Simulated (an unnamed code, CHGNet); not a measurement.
**Formation enthalpy of zinc-blende ZnSe: levels of theory against measurement**

Reference value: -0.85 eV/atom (measured, 298 K, not corrected to a static lattice; as tabulated in Zhang et al. (2018), doi:10.1038/s41524-018-0065-z).

```
level (code)            value (eV/atom)
----------------------  ---------------
CHGNet-r²SCAN (CHGNet)           -0.848
LDA (unnamed code)                          ?
PBE (unnamed code)                     -0.714
PBE-D4 (unnamed code)                  -0.680
r²SCAN (unnamed code)                  -0.851
r²SCAN-D4 (unnamed code)               -0.844
HSE06 (unnamed code)                        ?
```

What belongs in the gaps?


- LDA (unnamed code), value (eV/atom): -0.668
- HSE06 (unnamed code), value (eV/atom): -0.876

Differences against the reference: CHGNet-r²SCAN +0.002 eV/atom, LDA +0.182 eV/atom, PBE +0.136 eV/atom, PBE-D4 +0.170 eV/atom, r²SCAN -0.001 eV/atom, r²SCAN-D4 +0.006 eV/atom, HSE06 -0.026 eV/atom.

Nearest, and too close to rank with a margin of 0.030 eV/atom (twice that across the reference) picked here for doubts on the reference and the settings, and for temperature and zero-point motion: r²SCAN (-0.001 eV/atom), CHGNet-r²SCAN (+0.002 eV/atom), r²SCAN-D4 (+0.006 eV/atom), HSE06 (-0.026 eV/atom). LDA (+0.182 eV/atom) lies farthest from it. Within 0.1 eV/atom: CHGNet-r²SCAN, r²SCAN, r²SCAN-D4, HSE06. The least costly first-principles kind among them: DFT without exact exchange (r²SCAN, r²SCAN-D4).

The measured value isn't corrected to a static lattice, so vibrations enter the comparison.  HSE06: hybrids on metals are sensitive to the k mesh and can open a false gap. Each level is taken at its own relaxed cell. The unnamed code's density-functional and Hartree–Fock values are scalar-relativistic unless marked +SOC, with PAW data made under PBE.

Machine-learned potentials (CHGNet-r²SCAN) are trained on DFT data, which may include these solids.

Differences are worked out from the printed values.
